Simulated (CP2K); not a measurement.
**HF/3-21G run of CH6Si (methylsilane)**

Aim: the energy change on altering one bond length of CH6Si (methylsilane) at HF/3-21G, from 2 runs. 

Program for the calculation: CP2K 2026.2.

**Experimental background.**

From NIST CCCBDB, for the gas: dipole moment 0.74 D.

The runs below are set against these values where they give the same quantity.

**1. Starting point**

The species is CH6Si (8 atoms), meant as a singlet with charge 0. As SMILES, `C[SiH3]`. Geometry: relaxed at PBE0-D4/def2-TZVP.

Bond lengths: C1–Si2 1.871 Å, C1–H3 1.092 Å, C1–H4 1.092 Å, C1–H5 1.092 Å, Si2–H6 1.488 Å, Si2–H7 1.488 Å, Si2–H8 1.488 Å. Some angles: C1–Si2–H6 110.7°, C1–Si2–H7 110.7°, C1–Si2–H8 110.7°, Si2–C1–H3 110.8°, Si2–C1–H4 110.8°, Si2–C1–H5 110.8°, H6–Si2–H7 108.2°, H6–Si2–H8 108.2°, H7–Si2–H8 108.2°, H3–C1–H4 108.1°.

**2. A single-point energy at HF/3-21G**

The input, molecule.xyz:

```xyz
8

C     -0.181500     0.239740    -0.940300
Si     0.162420    -0.214550     0.841500
H     -1.240470     0.112510    -1.175580
H      0.395470    -0.391420    -1.619800
H      0.086600     1.280720    -1.133860
H     -0.624960     0.646220     1.765390
H      1.605560    -0.040010     1.159870
H     -0.203110    -1.633210     1.102780
```

The input, gas.inp:

```
&GLOBAL
  PROJECT_NAME gas
  RUN_TYPE ENERGY
  PRINT_LEVEL MEDIUM
&END GLOBAL

&FORCE_EVAL
  METHOD QS
  &DFT
    BASIS_SET_FILE_NAME ./3_21g.basis
    POTENTIAL_FILE_NAME POTENTIAL
    ! Quickstep
    &QS
      METHOD GAPW
      EPS_DEFAULT 1.0E-10
    &END QS
    ! plane-wave cutoff in Ry
    &MGRID
      CUTOFF 280
      REL_CUTOFF 50
      NGRIDS 4
    &END MGRID
    &POISSON
      PERIODIC NONE
      POISSON_SOLVER MULTIPOLE
    &END POISSON
    &SCF
      SCF_GUESS ATOMIC
      EPS_SCF 1.0E-07
      MAX_SCF 150
      ADDED_MOS 5
      &DIAGONALIZATION
        ALGORITHM STANDARD
      &END DIAGONALIZATION
      &MIXING
        METHOD DIRECT_P_MIXING
        ALPHA 0.4
      &END MIXING
    &END SCF
    &XC
      &XC_FUNCTIONAL NONE
      &END XC_FUNCTIONAL
      &HF
        FRACTION 1
        &SCREENING
          EPS_SCHWARZ 1.0E-10
        &END SCREENING
        &MEMORY
          MAX_MEMORY 1050
        &END MEMORY
      &END HF
    &END XC
    ! extra output
    &PRINT
      &MOMENTS
        PERIODIC F
        REFERENCE COM
        MAX_MOMENT 1
      &END MOMENTS
      &MO ON
        ENERGIES T
        OCCUPATION_NUMBERS T
        NDIGITS 6
        &EACH
          QS_SCF 0
        &END EACH
        ADD_LAST NUMERIC
      &END MO
      &LOWDIN ON
      &END LOWDIN
      &HIRSHFELD OFF
      &END HIRSHFELD
    &END PRINT
  &END DFT
  &SUBSYS
    ! box in angstrom
    &CELL
      ABC 9.8 9.9 10.4
      PERIODIC NONE
    &END CELL
    &TOPOLOGY
      COORD_FILE_NAME molecule.xyz
      COORD_FILE_FORMAT XYZ
      &CENTER_COORDINATES
      &END CENTER_COORDINATES
    &END TOPOLOGY
    &KIND C
      BASIS_SET 3-21G
      POTENTIAL ALL
      LEBEDEV_GRID 194
      RADIAL_GRID 100
    &END KIND
    &KIND Si
      BASIS_SET 3-21G
      POTENTIAL ALL
      LEBEDEV_GRID 194
      RADIAL_GRID 100
    &END KIND
    &KIND H
      BASIS_SET 3-21G
      POTENTIAL ALL
      LEBEDEV_GRID 194
      RADIAL_GRID 100
    &END KIND
  &END SUBSYS
&END FORCE_EVAL
```

Started as:

```
OMP_NUM_THREADS=1 cp2k.psmp -i gas.inp > gas.out 2>&1
```

Output:

```text
CP2K| version string:                                       CP2K version 2026.2
[...]
 GLOBAL| Method name                                                        CP2K
[...]
 GLOBAL| Run type                                                         ENERGY
[...]
 DFT| Spin restricted Kohn-Sham (RKS) calculation                            RKS
 DFT| Multiplicity                                                             1
[...]
 DFT| Charge                                                                   0
[...]
 QS| Method:                                                                GAPW
[...]
 QS| Density cutoff [a.u.]:                                                140.0
[...]
 QS| Relative density cutoff [a.u.]:                                        25.0
[...]
                             - Atoms:                                          8
[...]
                             - Spherical basis functions:                     34
[...]
 Number of electrons:                                                         26
[...]
     1 P_Mix/Diag. 0.40E+00    0.5     0.48411886      -328.7972648955 -3.29E+02
[...]
    14 DIIS/Diag.  0.73E-07    0.2     0.00000004      -328.5263865143 -7.39E-13
  *** SCF run converged in    14 steps ***
[...]
  Overlap energy of the core charge distribution:               0.00000258111165
  Self energy of the core charge distribution:               -163.23599761699512
  Core Hamiltonian energy:                                   -164.54241274131667
  Hartree energy:                                              49.08525507852116
  Exchange-correlation energy:                                  0.00000000000000
  Hartree-Fock Exchange energy:                               -27.59509794509002
[...]
                     Mulliken Population Analysis
 #  Atom  Element  Kind  Atomic population                           Net charge
       1     C        1          7.065027                             -1.065027
       2     Si       2         13.010493                              0.989507
       3     H        3          0.774659                              0.225341
       4     H        3          0.774640                              0.225360
       5     H        3          0.774653                              0.225347
       6     H        3          1.200305                             -0.200305
       7     H        3          1.200097                             -0.200097
       8     H        3          1.200128                             -0.200128
 # Total charge                             26.000000                 -0.000000
[...]
  Dipole moment [Debye]
    X= -0.1281446E+00 Y=  0.1698289E+00 Z= -0.6706147E+00  Total=      0.7035532
 ENERGY| Total FORCE_EVAL ( QS ) energy [hartree]           -328.526386514325736
[...]
```

Wall time 3.9 s (1 thread of Arm Neoverse V2, shared host); peak memory 0.5 GiB.

**3. The distorted shape, same level**

The input, run.inp:

```
&FORCE_EVAL
 METHOD QS
 &DFT
  BASIS_SET_FILE_NAME ./3_21g.basis
  POTENTIAL_FILE_NAME POTENTIAL
  &QS
   METHOD GAPW
   EPS_DEFAULT 1.0E-10
  &END QS
  &MGRID
   CUTOFF 280
   REL_CUTOFF 50
   NGRIDS 4
  &END MGRID
  &POISSON
   PERIODIC NONE
   POISSON_SOLVER MULTIPOLE
  &END POISSON
  &SCF
   SCF_GUESS ATOMIC
   EPS_SCF 1.0E-07
   MAX_SCF 150
   ADDED_MOS 3
   &DIAGONALIZATION
    ALGORITHM STANDARD
   &END DIAGONALIZATION
   &MIXING
    METHOD DIRECT_P_MIXING
    ALPHA 0.4
   &END MIXING
  &END SCF
  &XC
   &XC_FUNCTIONAL NONE
   &END XC_FUNCTIONAL
   &HF
    FRACTION 1
    &SCREENING
     EPS_SCHWARZ 1.0E-10
    &END SCREENING
    &MEMORY
     MAX_MEMORY 1050
    &END MEMORY
   &END HF
  &END XC
  &PRINT
   &MOMENTS
    PERIODIC F
    REFERENCE COM
    MAX_MOMENT 1
   &END MOMENTS
   &MO ON
    ENERGIES T
    OCCUPATION_NUMBERS T
    NDIGITS 6
    &EACH
     QS_SCF 0
    &END EACH
    ADD_LAST NUMERIC
   &END MO
   &LOWDIN ON
   &END LOWDIN
   &HIRSHFELD OFF
   &END HIRSHFELD
   &MO_MOLDEN ON
    NDIGITS 8
   &END MO_MOLDEN
  &END PRINT
 &END DFT
 &SUBSYS
  &CELL
   ABC 10.1 10.3 11.8
   PERIODIC NONE
  &END CELL
  &COORD
   C      4.548390     5.747696     4.174203
   Si     5.167439     4.929984     7.381407
   H      3.489420     5.620466     3.938923
   H      5.125360     5.116537     3.494703
   H      4.816490     6.788676     3.980643
   H      4.380060     5.790754     8.305297
   H      6.610580     5.104524     7.699777
   H      4.801910     3.511324     7.642687
  &END COORD
  &KIND C
   BASIS_SET 3-21G
   POTENTIAL ALL
   LEBEDEV_GRID 194
   RADIAL_GRID 100
  &END KIND
  &KIND Si
   BASIS_SET 3-21G
   POTENTIAL ALL
   LEBEDEV_GRID 194
   RADIAL_GRID 100
  &END KIND
  &KIND H
   BASIS_SET 3-21G
   POTENTIAL ALL
   LEBEDEV_GRID 194
   RADIAL_GRID 100
  &END KIND
 &END SUBSYS
&END FORCE_EVAL

&GLOBAL
 PROJECT_NAME run
 RUN_TYPE ENERGY
 PRINT_LEVEL MEDIUM
&END GLOBAL
```

Started as:

```
OMP_NUM_THREADS=1 cp2k.psmp -i run.inp > run.out 2>&1
```

Output:

```text
CP2K| version string:                                       CP2K version 2026.2
[...]
 GLOBAL| Method name                                                        CP2K
[...]
 GLOBAL| Run type                                                         ENERGY
[...]
 DFT| Spin restricted Kohn-Sham (RKS) calculation                            RKS
 DFT| Multiplicity                                                             1
[...]
 DFT| Charge                                                                   0
[...]
 QS| Method:                                                                GAPW
[...]
 QS| Density cutoff [a.u.]:                                                140.0
[...]
 QS| Relative density cutoff [a.u.]:                                        25.0
[...]
                             - Atoms:                                          8
[...]
                             - Spherical basis functions:                     34
[...]
 Number of electrons:                                                         26
[...]
     1 P_Mix/Diag. 0.40E+00    0.5     0.42222927      -328.2453460693 -3.28E+02
[...]
    15 DIIS/Diag.  0.77E-07    0.2     0.00000005      -328.3590349391  1.71E-13
  *** SCF run converged in    15 steps ***
[...]
  Overlap energy of the core charge distribution:               0.00000257385651
  Self energy of the core charge distribution:               -163.23599761699512
  Core Hamiltonian energy:                                   -164.95161365549768
  Hartree energy:                                              49.51336749165164
  Exchange-correlation energy:                                  0.00000000000000
  Hartree-Fock Exchange energy:                               -27.35454407003681
[...]
                     Mulliken Population Analysis
 #  Atom  Element  Kind  Atomic population                           Net charge
       1     C        1          6.597301                             -0.597301
       2     Si       2         13.493453                              0.506547
       3     H        3          0.796488                              0.203512
       4     H        3          0.796771                              0.203229
       5     H        3          0.796462                              0.203538
       6     H        3          1.173830                             -0.173830
       7     H        3          1.172839                             -0.172839
       8     H        3          1.172856                             -0.172856
 # Total charge                             26.000000                 -0.000000
[...]
  Dipole moment [Debye]
    X= -0.1368005E+00 Y=  0.1815080E+00 Z= -0.7239254E+00  Total=      0.7587671
 ENERGY| Total FORCE_EVAL ( QS ) energy [hartree]           -328.359034939084893
[...]
```

Wall time 5.1 s (1 thread of Arm Neoverse V2, shared host); peak memory 0.6 GiB.

**4. What came out**

At HF/3-21G:

```
                                                          quantity          value
                                         first shape: total energy  -328.52639 Eh
                                        first shape: dipole moment         0.70 D
                                          first shape: HOMO energy      -12.40 eV
                                          first shape: LUMO energy        4.85 eV
                                        first shape: HOMO–LUMO gap       17.24 eV
                                     distorted shape: total energy  -328.35903 Eh
                                    distorted shape: dipole moment         0.76 D
                                      distorted shape: HOMO energy       -7.86 eV
                                      distorted shape: LUMO energy        0.36 eV
                                    distorted shape: HOMO–LUMO gap        8.22 eV
energy change with the C1–Si2 bond stretched from 1.871 to 3.367 Å       4.554 eV
```

One bond (distorted shape) is far stretched, which a spin-restricted single reference describes badly; a broken-symmetry solution may lie lower. With the C1–Si2 bond stretched from 1.871 to 3.367 Å the energy rises by 4.55 eV (105 kcal/mol). The first shape isn't relaxed at this level, so the change isn't measured from a minimum. A restricted reference can't describe the breaking bond well at this length. The measured dipole moment is 0.74 D (NIST CCCBDB); the computed value is 0.04 D (5 %) too low.
